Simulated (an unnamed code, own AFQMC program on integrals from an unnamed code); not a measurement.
# Al₂H₃ (doublet): AFQMC on the coupled-cluster ladder at scale of all distances = 1.769, cc-pVDZ

How near does AFQMC come to the top of the ladder for Al₂H₃ (doublet)?

Program: unnamed code, Gaussian basis, and an in-house AFQMC program on its integrals; all values are calculated. Level of theory: cc-pVDZ, frozen cores. These are calculated values, not measurements.

Plan: PBE (unrestricted); r2SCAN (unrestricted); PBE0 (unrestricted); B3LYP (unrestricted); wB97M-V (unrestricted); B2PLYP (unrestricted); CCSD(T) on UHF; CCSDT(Q) on UHF; Phaseless AFQMC, CISD trial on UHF; Phaseless AFQMC, single-determinant trial on UHF; CCSD(T) on ROHF; CCSDT(Q) on ROHF; Phaseless AFQMC, CISD trial on ROHF; Phaseless AFQMC, single-determinant trial on ROHF.

2 further runs of the same task are left out: 2 that didn't finish.

## (1) The geometry

The geometry derives from a PBE0/def2-TZVP stationary point (not a proven minimum). All distances are scaled together.

5 atoms, charge 0, spin multiplicity 2.

Atoms are counted from 1 here; the program's logs count them from 0.

No contacts short enough for the rule that draws bonds.

## (2) PBE (unrestricted)

in.yaml

```yaml
crystal:
  periodic: [false, false, false]
  atoms:
    - {symbol: Al, position_ang: [0.000000, 0.000000, 2.136984]}
    - {symbol: Al, position_ang: [0.000000, 0.000000, -2.206838]}
    - {symbol: H, position_ang: [0.000000, 2.483988, 3.444204]}
    - {symbol: H, position_ang: [0.000000, -2.483988, 3.444204]}
    - {symbol: H, position_ang: [0.000000, 0.000000, -5.018481]}
basis:
  gaussian: {orbitals: cc-pVDZ}
magnetization: {spin_polarized: true, initial_magnetization: 1}
hamiltonian: {xc: {name: PBE}}
output: {orbitals: {seedname: orbitals}}
```

Started as:

```console
$ dft run in.yaml --threads 1 --pin off --events-out ev --progress --plain --max-ram 1382MiB
```

The program printed:

```text
Functional definition: PBE
  name "PBE"
  cite "Perdew, Burke & Ernzerhof, Phys. Rev. Lett. 77, 3865 (1996) doi:10.1103/PhysRevLett.77.3865"
  parent pbe
  parameter kappa = 0.804
  parameter beta = 0.06672455060314922
  exchange = pbe_x(kappa = kappa, mu = beta*pi^2/3)
  correlation = pbe_c(beta = beta)
680 factors; their error is unknown
mean field evaluation 1: about -13221.3246 eV, gradient 1.7e1 eV
mean field evaluation 2: about -13189.7661 eV, gradient 3.5e1 eV
mean field evaluation 4: about -13224.4776 eV, gradient 9.2e0 eV
mean field evaluation 8: about -13226.1740 eV, gradient 2.9e-1 eV
mean field evaluation 16: about -13226.1401 eV, gradient 2.9e-3 eV
mean field evaluation 32: about -13222.7626 eV, gradient 9.6e0 eV
mean field evaluation 64: about -13225.0836 eV, gradient 7.1e-1 eV
mean field evaluation 96: about -13224.9008 eV, gradient 3.1e-1 eV
mean field evaluation 128: about -13226.1028 eV, gradient 4.7e-1 eV
mean field evaluation 160: about -13224.3009 eV, gradient 2.0e0 eV
mean field -13226.14009400 eV, -486.0516834547 hartree, gradient 8.4e-6 eV, S^2 0.879087; 13 other end points of the search recorded, 0 dependent functions left out
reference -13226.14014463 eV, -486.0516853155 hartree; 15, 14 occupied and 36, 37 virtual orbitals, 680 factors
Total energy: -13226.14014463 eV, -486.0516853155 hartree
```

Wall time 9 s (1 thread of Intel Xeon 6975P-C (Granite Rapids), shared host).

From the report: ⟨S²⟩ of the determinant 0.879 (pure doublet: 0.75).

## (3) r2SCAN (unrestricted)

in.yaml, as its differences from that of step 2:

```diff
@@ -11,3 +11,2 @@
 magnetization: {spin_polarized: true, initial_magnetization: 1}
-hamiltonian: {xc: {name: PBE}}
-output: {orbitals: {seedname: orbitals}}
+hamiltonian: {xc: {name: r2SCAN}}
```

The command is unchanged.

The program printed (excerpt; [...] marks lines left out):

```text
Functional definition: r2SCAN
  name "r2SCAN"
  cite "Furness, Kaplan, Ning, Perdew & Sun, J. Phys. Chem. Lett. 11, 8208 (2020) doi:10.1021/acs.jpclett.0c02405"
  cite "Furness, Kaplan, Ning, Perdew & Sun, J. Phys. Chem. Lett. 11, 9248 (2020) doi:10.1021/acs.jpclett.0c03077"
  parent r2scan
[...]
680 factors; their error is unknown
[...]
mean field -13231.78166961 eV, -486.2590075343 hartree, gradient 8.2e-6 eV, S^2 1.255632; 19 other end points of the search recorded, 0 dependent functions left out
reference -13231.78168880 eV, -486.2590082396 hartree; 15, 14 occupied and 36, 37 virtual orbitals, 680 factors
Total energy: -13231.78168880 eV, -486.2590082396 hartree
```

Wall time 19 s (1 thread of Intel Xeon 6975P-C (Granite Rapids), shared host).

From the report: ⟨S²⟩ of the determinant 1.256 (pure doublet: 0.75). The determinant is far from a pure spin state, so its energy mixes those of several spin states (harmless only where they are near-degenerate, as at dissociation).

## (4) PBE0 (unrestricted)

in.yaml, as its differences from that of step 3:

```diff
@@ -11,2 +11,3 @@
 magnetization: {spin_polarized: true, initial_magnetization: 1}
-hamiltonian: {xc: {name: r2SCAN}}
+hamiltonian: {xc: {name: PBE0}}
+output: {orbitals: {seedname: orbitals}}
```

The command is unchanged.

The program printed (excerpt; [...] marks lines left out):

```text
Functional definition: PBE0
  name "PBE0"
  cite "Adamo & Barone, J. Chem. Phys. 110, 6158 (1999) doi:10.1063/1.478522"
  cite "Perdew, Burke & Ernzerhof, Phys. Rev. Lett. 77, 3865 (1996) doi:10.1103/PhysRevLett.77.3865"
  parent pbe
[...]
490 factors; integrals over basis functions are off by at most 9.8e-4 eV
[...]
mean field -13227.04330234 eV, -486.0848757490 hartree, gradient 4.5e-5 eV, S^2 1.168667; 5 other end points of the search recorded, 0 dependent functions left out
reference -13227.04334130 eV, -486.0848771809 hartree; 15, 14 occupied and 36, 37 virtual orbitals, 490 factors
Total energy: -13227.04334130 eV, -486.0848771809 hartree
```

Run time: 2.6 s. Hardware: 1 thread of Intel Xeon 6975P-C (Granite Rapids), shared host.

From the report: ⟨S²⟩ of the determinant 1.169 (pure doublet: 0.75).

## (5) B3LYP (unrestricted)

in.yaml, as its differences from that of step 4:

```diff
@@ -11,3 +11,2 @@
 magnetization: {spin_polarized: true, initial_magnetization: 1}
-hamiltonian: {xc: {name: PBE0}}
-output: {orbitals: {seedname: orbitals}}
+hamiltonian: {xc: {name: B3LYP}}
```

The command is unchanged.

The program printed (excerpt; [...] marks lines left out):

```text
Functional definition: B3LYP
  name "B3LYP"
  cite "Stephens, Devlin, Chabalowski & Frisch, J. Phys. Chem. 98, 11623 (1994) doi:10.1021/j100096a001"
  cite "Becke, Phys. Rev. A 38, 3098 (1988) doi:10.1103/PhysRevA.38.3098"
  cite "Lee, Yang & Parr, Phys. Rev. B 37, 785 (1988) doi:10.1103/PhysRevB.37.785"
  cite "Vosko, Wilk & Nusair, Can. J. Phys. 58, 1200 (1980) doi:10.1139/p80-159"
[...]
490 factors; integrals over basis functions are off by at most 9.8e-4 eV
[...]
mean field -13235.06992523 eV, -486.3798486997 hartree, gradient 3.7e-5 eV, S^2 1.038847; 5 other end points of the search recorded, 0 dependent functions left out
reference -13235.07024419 eV, -486.3798604212 hartree; 15, 14 occupied and 36, 37 virtual orbitals, 490 factors
Total energy: -13235.07024419 eV, -486.3798604212 hartree
```

Wall time 2.5 s (1 thread of Intel Xeon 6975P-C (Granite Rapids), shared host).

From the report: ⟨S²⟩ of the determinant 1.039 (pure doublet: 0.75).

## (6) wB97M-V (unrestricted)

in.yaml, as its differences from that of step 5:

```diff
@@ -11,2 +11,3 @@
 magnetization: {spin_polarized: true, initial_magnetization: 1}
-hamiltonian: {xc: {name: B3LYP}}
+hamiltonian: {xc: {name: wB97M-V}}
+output: {orbitals: {seedname: orbitals}}
```

Same command.

The program printed (excerpt; [...] marks lines left out):

```text
Functional definition: wB97M-V
  name "wB97M-V"
  cite "Mardirossian & Head-Gordon, J. Chem. Phys. 144, 214110 (2016) doi:10.1063/1.4952647"
  cite "Becke, J. Chem. Phys. 107, 8554 (1997) doi:10.1063/1.475007"
  cite "Vydrov & Van Voorhis, J. Chem. Phys. 133, 244103 (2010) doi:10.1063/1.3521275"
  # Of w^i u^j: cxij and so on, Table III.
[...]
  gx(w, u) = 1 - cx + cx01*u + cx10*w
  gss(w, u) = css00 + css04*u^4 + css10*w + css20*w^2 + css43*w^4*u^3
  gos(w, u) = cos00 + cos10*w + (cos20 + cos21*u)*w^2 + (cos60 + cos61*u)*w^6
[...]
      + integral(e_c_pw_mod_opposite_spin*gos(b97_w_opposite, b97_u_opposite)) + vv10(b, c)
490 factors; integrals over basis functions are off by at most 9.8e-4 eV
192 factors; integrals over basis functions are off by at most 2.3e-5 eV
[...]
mean field -13232.01817852 eV, -486.2676990765 hartree, gradient 1.5e-5 eV, S^2 0.941678; 5 other end points of the search recorded, 0 dependent functions left out
reference -13232.01823555 eV, -486.2677011722 hartree; 15, 14 occupied and 36, 37 virtual orbitals, 490 factors
Total energy: -13232.01823555 eV, -486.2677011722 hartree
```

Run time: 9 s. Hardware: 1 thread of Intel Xeon 6975P-C (Granite Rapids), shared host.

From the report: ⟨S²⟩ of the determinant 0.942 (pure doublet: 0.75).

## (7) B2PLYP (unrestricted)

in.yaml, as its differences from that of step 6:

```diff
@@ -11,3 +11,3 @@
 magnetization: {spin_polarized: true, initial_magnetization: 1}
-hamiltonian: {xc: {name: wB97M-V}}
-output: {orbitals: {seedname: orbitals}}
+hamiltonian: {xc: {name: B2PLYP}}
+correlation: {electrons: outside_noble_gas}
```

The command is unchanged.

The program printed (excerpt; [...] marks lines left out):

```text
Functional definition: B2PLYP
  name "B2PLYP"
  cite "Grimme, J. Chem. Phys. 124, 034108 (2006) doi:10.1063/1.2148954"
  cite "Becke, Phys. Rev. A 38, 3098 (1988) doi:10.1103/PhysRevA.38.3098"
  cite "Lee, Yang & Parr, Phys. Rev. B 37, 785 (1988) doi:10.1103/PhysRevB.37.785"
[...]
490 factors; integrals over basis functions are off by at most 9.8e-4 eV
[...]
mean field -13225.75858480 eV, -486.0376632504 hartree, gradient 7.9e-6 eV, S^2 1.481842; 18 other end points of the search recorded, 0 dependent functions left out
10 core orbitals not correlated: weight in the atoms' cores, before any rotation towards them, 1.000 or more for the frozen orbitals, at most 0.000 for the correlated occupied ones
reference -13225.75878817 eV, -486.0376707241 hartree; 5, 4 occupied and 36, 37 virtual orbitals, 490 factors
second order -3.34081473 eV of doubles, -0.00000000 eV of singles
Total energy: -13226.66080815 eV, -486.0708193469 hartree
```

It took 12 s on 1 thread of Intel Xeon 6975P-C (Granite Rapids), shared host.

From the report: ⟨S²⟩ of the determinant 1.482 (pure doublet: 0.75). The determinant is far from a pure spin state, so its energy mixes those of several spin states (harmless only where they are near-degenerate, as at dissociation).

## (8) CCSD(T) on UHF

in.yaml, as its differences from that of step 7:

```diff
@@ -11,3 +11,2 @@
 magnetization: {spin_polarized: true, initial_magnetization: 1}
-hamiltonian: {xc: {name: B2PLYP}}
-correlation: {electrons: outside_noble_gas}
+correlation: {method: ccsd_t, electrons: outside_noble_gas, hamiltonian_folder: ham}
```

Same command.

The program printed (excerpt; [...] marks lines left out):

```text
Functional definition: HF
  name "HF"
  cite "Fock, Z. Phys. 61, 126 (1930) doi:10.1007/BF01340294"
  parent pbe
[...]
490 factors; integrals over basis functions are off by at most 9.8e-4 eV
[...]
mean field -13205.16786373 eV, -485.2809682079 hartree, gradient 1.6e-6 eV, S^2 2.041024; 53 other end points of the search recorded, 0 dependent functions left out
determinant -13205.16786373 eV, -485.2809682079 hartree, with singles and doubles -13208.83343564 eV, -485.4156754909 hartree
determinant -13205.09001555 eV, -485.2781073399 hartree, with singles and doubles -13208.81677968 eV, -485.4150633956 hartree
determinant -13204.91152285 eV, -485.2715478541 hartree, with singles and doubles -13208.60233768 eV, -485.4071827976 hartree
determinant -13204.81429928 eV, -485.2679749540 hartree, with singles and doubles -13208.60001927 eV, -485.4070975975 hartree
[...]
determinant -13204.50704400 eV, -485.2566835305 hartree, with singles and doubles -13208.78351607 eV, -485.4138409806 hartree
determinant -13204.72252463 eV, -485.2646022977 hartree, with singles and doubles -13208.84922431 eV, -485.4162557137 hartree
determinant -13204.72252463 eV, -485.2646022977 hartree, with singles and doubles -13208.96652344 eV, -485.4205663775 hartree
determinant -13204.64908513 eV, -485.2619034457 hartree, with singles and doubles -13208.70463361 eV, -485.4109421036 hartree
10 core orbitals not correlated: weight in the atoms' cores, before any rotation towards them, 1.000 or more for the frozen orbitals, at most 0.000 for the correlated occupied ones
reference -13205.16786373 eV, -485.2809682079 hartree; 5, 4 occupied and 36, 37 virtual orbitals, 490 factors
second order -2.07813712 eV of doubles, -0.00000000 eV of singles
cycle   1  -3.75856825 eV  change    1.8e-6 eV  update   4.6e-6
perturbative correction -0.15965734 eV, -0.0058672991 hartree
Total energy: -13209.08608933 eV, -485.4249603426 hartree
```

Run time: 29 s. Hardware: 1 thread of Intel Xeon 6975P-C (Granite Rapids), shared host.

From the report: ⟨S²⟩ of the determinant 2.041 (pure doublet: 0.75); correlation -3.9182 eV; T1 0.105; largest double amplitude 0.14. The determinant is far from a pure spin state, so its energy mixes those of several spin states (harmless only where they are near-degenerate, as at dissociation).

This run also writes the integrals to the folder ham.

## (9) CCSDT(Q) on UHF

in.yaml, as its differences from that of step 8:

```diff
@@ -11,2 +11,2 @@
 magnetization: {spin_polarized: true, initial_magnetization: 1}
-correlation: {method: ccsd_t, electrons: outside_noble_gas, hamiltonian_folder: ham}
+correlation: {method: ccsdt_q, electrons: outside_noble_gas}
```

Launched as before.

The program printed (excerpt; [...] marks lines left out):

```text
Functional definition: HF
  name "HF"
  cite "Fock, Z. Phys. 61, 126 (1930) doi:10.1007/BF01340294"
  parent pbe
[...]
920 factors; integrals over basis functions are off by at most 1.6e-7 eV
[...]
mean field -13205.16787744 eV, -485.2809687116 hartree, gradient 1.6e-6 eV, S^2 2.041028; 53 other end points of the search recorded, 0 dependent functions left out
determinant -13205.16787744 eV, -485.2809687116 hartree, with singles and doubles -13208.83347560 eV, -485.4156769595 hartree
determinant -13205.09002573 eV, -485.2781077141 hartree, with singles and doubles -13208.81681697 eV, -485.4150647659 hartree
determinant -13204.91155702 eV, -485.2715491100 hartree, with singles and doubles -13208.60238005 eV, -485.4071843546 hartree
determinant -13204.81433817 eV, -485.2679763831 hartree, with singles and doubles -13208.60005897 eV, -485.4070990564 hartree
[...]
determinant -13204.72252761 eV, -485.2646024074 hartree, with singles and doubles -13208.84926081 eV, -485.4162570552 hartree
determinant -13204.72252761 eV, -485.2646024074 hartree, with singles and doubles -13208.96656904 eV, -485.4205680532 hartree
determinant -13204.64909353 eV, -485.2619037548 hartree, with singles and doubles -13208.70465068 eV, -485.4109427307 hartree
10 core orbitals not correlated: weight in the atoms' cores, before any rotation towards them, 1.000 or more for the frozen orbitals, at most 0.000 for the correlated occupied ones
reference -13205.16787744 eV, -485.2809687116 hartree; 5, 4 occupied and 36, 37 virtual orbitals, 920 factors
second order -2.07818029 eV of doubles, -0.00000000 eV of singles
cycle   1  -2.72274531 eV  change   -6.4e-1 eV  update   1.1e-1
[...]
cycle  35  -4.05643767 eV  change    6.4e-7 eV  update   4.6e-7
perturbative correction -0.01503704 eV, -0.0005526009 hartree
Total energy: -13209.23935215 eV, -485.4305926473 hartree
```

Run time: 69 s. Hardware: 1 thread of Intel Xeon 6975P-C (Granite Rapids), shared host; peak memory 0.44 GiB.

From the report: ⟨S²⟩ of the determinant 2.041 (pure doublet: 0.75); correlation -4.0715 eV; T1 0.128; largest double amplitude 0.18. The determinant is far from a pure spin state, so its energy mixes those of several spin states (harmless only where they are near-degenerate, as at dissociation).

## (10) Phaseless AFQMC, CISD trial on UHF

It reads the integrals that the CCSD(T) run on this determinant wrote.

Started as:

```console
$ afqmc ham --method phaseless --trial cisd --walkers 60 --populations 1 --least-time 40 --time-step 0.005 --steps-per-block 50 --equilibration-blocks 40 --max-blocks 300 --target-error 0.00072 --factor-cut 1e-05 --start spin_pure --seed 9349 --release-times 0.24,0.51,0.99,1.62,2.4 --release-step 0.03 --release-every 4 --taylor-order 6
```

The program printed:

```text
orbitals 41  electrons 5 4  factors 257 of 490
reference energy -485.28096821 Eh
CCSD correlation -0.13812461 Eh in 22 cycles, weight of the determinant in the CISD state 0.6076
energy of the start -485.372328 Eh
 block  time / (1/Eh)  mean weight  energy / Eh
     1     0.250  1.0000  -485.383171
     2     0.500  1.0004  -485.391069
     3     0.750  0.9995  -485.396174
     4     1.000  0.9999  -485.400148
     5     1.250  1.0002  -485.405927
     6     1.500  0.9987  -485.412348
     7     1.750  0.9983  -485.413927
     8     2.000  1.0015  -485.415059
     9     2.250  1.0000  -485.419980
    10     2.500  1.0007  -485.422540
    17     4.250  1.0001  -485.429194
    25     6.250  0.9979  -485.425087
    33     8.250  0.9989  -485.425847
    41    10.250  0.9992  -485.424989
    49    12.250  1.0006  -485.420214
    57    14.250  0.9992  -485.432132
    65    16.250  0.9995  -485.429859
    73    18.250  1.0003  -485.430825
    81    20.250  1.0004  -485.423947
    89    22.250  0.9982  -485.427362
    97    24.250  0.9988  -485.419709
   105    26.250  1.0009  -485.422643
   113    28.250  1.0005  -485.418291
   121    30.250  1.0006  -485.435036
   129    32.250  0.9998  -485.435673
   137    34.250  0.9996  -485.433372
   145    36.250  1.0023  -485.429963
   153    38.250  1.0014  -485.422503
   161    40.250  1.0003  -485.418490
   169    42.250  1.0006  -485.410445
   177    44.250  0.9988  -485.424589
   185    46.250  0.9981  -485.428514
   193    48.250  0.9991  -485.427450
   201    50.250  1.0026  -485.444555
   209    52.250  1.0009  -485.425017
   217    54.250  1.0002  -485.426107
   225    56.250  0.9986  -485.438466
   233    58.250  0.9992  -485.421293
   241    60.250  0.9989  -485.423747
   249    62.250  1.0000  -485.424602
   257    64.250  1.0000  -485.420879
   265    66.250  0.9986  -485.422450
   273    68.250  1.0008  -485.423039
   281    70.250  0.9998  -485.416295
   289    72.250  1.0011  -485.424856
   297    74.250  0.9990  -485.424602
   305    76.250  1.0015  -485.426157
   313    78.250  1.0008  -485.418062
   321    80.250  0.9992  -485.425940
   329    82.250  0.9992  -485.431970
   337    84.250  1.0015  -485.417674
blocks merged  error / Eh  count
     1  0.000383  300
     2  0.000513  150
     4  0.000671  75
     8  0.000932  37
    16  0.001088  18
    32  0.001414  9
released: time / (1/Eh)  energy / Eh  error  mean overlap
  0.24  -485.426388  0.001063  0.9892
  0.51  -485.426885  0.000995  0.9938
  0.99  -485.427633  0.000919  0.9862
  1.62  -485.427146  0.001098  1.0087
  2.40  -485.430313  0.001370  1.0058
energy -485.425885 +/- 0.001088 Eh
```

Energy -13209.1113 ± 0.0296 eV. Caveats: constraint bias not in the error; error above the target. The error still grows with block length (0.0254 to 0.0385 eV), so the bar may be too small.

## (11) Phaseless AFQMC, single-determinant trial on UHF

It reads the integrals that the CCSD(T) run on this determinant wrote.

Started as:

```console
$ afqmc ham --method phaseless --trial hf --walkers 120 --populations 1 --least-time 40 --time-step 0.005 --steps-per-block 20 --equilibration-blocks 160 --max-blocks 600 --target-error 0.00216 --factor-cut 1e-05 --start spin_pure --seed 4026 --taylor-order 6
```

The program printed:

```text
orbitals 41  electrons 5 4  factors 257 of 490
reference energy -485.28096821 Eh
CCSD correlation -0.13812461 Eh in 22 cycles, weight of the determinant in the CISD state 0.6076
energy of the start -485.298068 Eh
 block  time / (1/Eh)  mean weight  energy / Eh
     1     0.100  0.9995  -485.310531
     2     0.200  0.9999  -485.320689
     3     0.300  1.0010  -485.329046
     4     0.400  1.0003  -485.338117
     5     0.500  0.9999  -485.345974
     6     0.600  1.0003  -485.352845
     7     0.700  1.0004  -485.359608
     8     0.800  1.0002  -485.363991
     9     0.900  1.0010  -485.368383
    10     1.000  0.9992  -485.370763
    15     1.500  0.9982  -485.384350
    29     2.900  0.9995  -485.401979
    43     4.300  1.0002  -485.408115
    57     5.700  1.0013  -485.421326
    71     7.100  1.0007  -485.414422
    85     8.500  0.9975  -485.412178
    99     9.900  1.0005  -485.411983
   113    11.300  0.9990  -485.422975
   127    12.700  1.0003  -485.425449
   141    14.100  0.9995  -485.413125
   155    15.500  1.0001  -485.416536
   169    16.900  1.0003  -485.420057
   183    18.300  0.9994  -485.431400
   197    19.700  1.0006  -485.425116
   211    21.100  1.0006  -485.424999
   225    22.500  0.9989  -485.434560
   239    23.900  1.0020  -485.431128
   253    25.300  1.0014  -485.413160
   267    26.700  0.9994  -485.421298
   281    28.100  0.9998  -485.420400
   295    29.500  1.0003  -485.425729
   309    30.900  1.0009  -485.429182
   323    32.300  1.0010  -485.411236
   337    33.700  0.9998  -485.418269
   351    35.100  0.9993  -485.417416
   365    36.500  0.9991  -485.433853
   379    37.900  0.9986  -485.421260
   393    39.300  1.0000  -485.421270
   407    40.700  0.9976  -485.412787
   421    42.100  0.9994  -485.427240
   435    43.500  1.0010  -485.418840
   449    44.900  0.9998  -485.434529
   463    46.300  1.0006  -485.432631
   477    47.700  1.0001  -485.408619
   491    49.100  1.0007  -485.411301
   505    50.500  1.0002  -485.414996
   519    51.900  1.0010  -485.418869
   533    53.300  1.0004  -485.422988
   547    54.700  0.9992  -485.425972
blocks merged  error / Eh  count
     1  0.000444  400
     2  0.000604  200
     4  0.000811  100
     8  0.001066  50
    16  0.001341  25
    32  0.001495  12
energy -485.423103 +/- 0.001341 Eh
```

Energy -13209.0356 ± 0.0365 eV. The run doesn't count as converged. Caveats: constraint bias not in the error; error not settled.

[end of part 1 of 2]
